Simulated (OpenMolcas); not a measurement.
# O3LYP/ANO-RCC-VDZ (DKH2) run of NF3 (nitrogen trifluoride)

Aim: the vertical electron affinity of NF3 (nitrogen trifluoride) at O3LYP/ANO-RCC-VDZ (DKH2), from 2 runs. 

The results are computed with OpenMolcas 26.06.

**Experimental background.**

NIST CCCBDB quotes, for the gas: dipole moment 0.23 D.

How close the calculation comes is told below.

**1. The molecule**

NF3: 4 atoms, total charge 0, spin state singlet. SMILES: `FN(F)F`. The coordinates come from a PBE0-D4/def2-TZVP relaxation.

Bond lengths: F1–N2 1.360 Å, N2–F3 1.360 Å, N2–F4 1.360 Å. Angles: F1–N2–F3 102.1°, F1–N2–F4 102.1°, F3–N2–F4 102.1°.

**2. The energy at O3LYP/ANO-RCC-VDZ (DKH2)**

Contents of job.inp:

```
&GATEWAY
  Coord
  4
  bohr
  F      1.16031074     0.00064251     2.01620549
  N      0.66786701    -0.14012319    -0.50313958
  F     -1.20239494    -1.90199045    -0.59004809
  F     -0.62578281     2.04149003    -0.92301783
  Basis
  ANO-RCC-VDZ
  Group
  NoSym

&SEWARD
  GridInput
  Grid=UltraFine
  End of Grid

&SCF
  KSDFT
  O3LYP
  PrOrbitals
  1 1
```

On the command line:

```bash
$ export MOLCAS_MEM=1860
$ pymolcas job.inp > job.log
```

The program printed:

```text
--- Start Module: gateway ---
[...]
--- Stop Module: gateway /rc=_RC_ALL_IS_WELL_ ---
--- Start Module: seward ---
[...]
      Basis functions           36
--- Stop Module: seward /rc=_RC_ALL_IS_WELL_ ---
[...]
--- Start Module: scf ---
[...]
       Convergence after  10 Iterations
[...]
::    Total KS-DFT energy                            -354.3267289488
[...]
      Total spin, S                                     0.0000000000
[...]
      Total electronic charge=   34.000000
      Total            charge=   -0.000000
[...]
      Dipole Moment (debye):
      Origin of the operator (angstrom)=   -0.0249    0.0052    0.0187
                   X=  2.0737E-01               Y= -4.3376E-02               Z= -1.5619E-01           Total=  2.6322E-01
      Quadrupole Moment (debye*angstrom):
[...]
--- Stop Module: scf /rc=_RC_ALL_IS_WELL_ ---
[...]
```

Wall time 6.3 s (1 thread of Arm Neoverse V1, shared host); peak memory 0.38 GiB.

**3. The doublet anion**

Contents of job.inp:

```
* F3N Kohn-Sham DFT

&gateway
  coord
  4
  bohr
  F      1.16031074     0.00064251     2.01620549
  N      0.66786701    -0.14012319    -0.50313958
  F     -1.20239494    -1.90199045    -0.59004809
  F     -0.62578281     2.04149003    -0.92301783
  basis=ANO-RCC-VDZ
  group=NoSym

&seward
  gridinput
  Grid=UltraFine
  End of Grid

&scf
  uhf
  charge=-1
  spin=2
  ksdft=O3LYP
  prorbitals=1 1
```

On the command line:

```bash
$ export MOLCAS_MEM=1860
$ pymolcas job.inp > job.log
```

The program printed:

```text
--- Start Module: gateway ---
[...]
--- Stop Module: gateway /rc=_RC_ALL_IS_WELL_ ---
--- Start Module: seward ---
[...]
      Basis functions           36
--- Stop Module: seward /rc=_RC_ALL_IS_WELL_ ---
[...]
--- Start Module: scf ---
[...]
       Convergence after  19 Iterations
[...]
::    Total KS-DFT energy                            -354.2242570548
[...]
      Total spin, S                                     0.5008493521
[...]
      Total electronic charge=   35.000000
      Total            charge=   -1.000000
[...]
      Dipole Moment (debye):
      Origin of the operator (angstrom)=   -0.0249    0.0052    0.0187
                   X=  4.6340E-01               Y= -9.5079E-02               Z= -3.4911E-01           Total=  5.8792E-01
      Center of Charge (angstrom)
[...]
--- Stop Module: scf /rc=_RC_ALL_IS_WELL_ ---
[...]
```

Run time: 15 s. Hardware: 1 thread of Arm Neoverse V1, shared host; peak memory 0.38 GiB.

**4. What came out**

At O3LYP/ANO-RCC-VDZ (DKH2):

| quantity | value |
| --- | --- |
| singlet NF3: total energy | -354.32673 Eh |
| singlet NF3: dipole moment | 0.26 D |
| singlet NF3: HOMO energy | -9.66 eV |
| singlet NF3: LUMO energy | -1.22 eV |
| singlet NF3: HOMO–LUMO gap | 8.45 eV |
| doublet anion: total energy | -354.22426 Eh |
| doublet anion: HOMO energy (highest over α and β) | 6.79 eV |
| doublet anion: LUMO energy (lowest over α and β) | 8.19 eV |
| doublet anion: ⟨S²⟩ | 0.752 |
| vertical electron affinity (to the doublet anion) | -2.788 eV |

**Reading.** The anion lies 2.79 eV (269 kJ/mol) above the neutral: the electron isn't bound at this level, and such a value depends on the basis. Without diffuse functions anions come out too high. At O3LYP/ANO-RCC-VDZ: The measured dipole moment is 0.23 D (NIST CCCBDB); the computed value is 0.03 D (14 %) too high. The HOMO (doublet anion) lies at positive energy, 6.79 eV; only total energies tell whether the electron is bound.
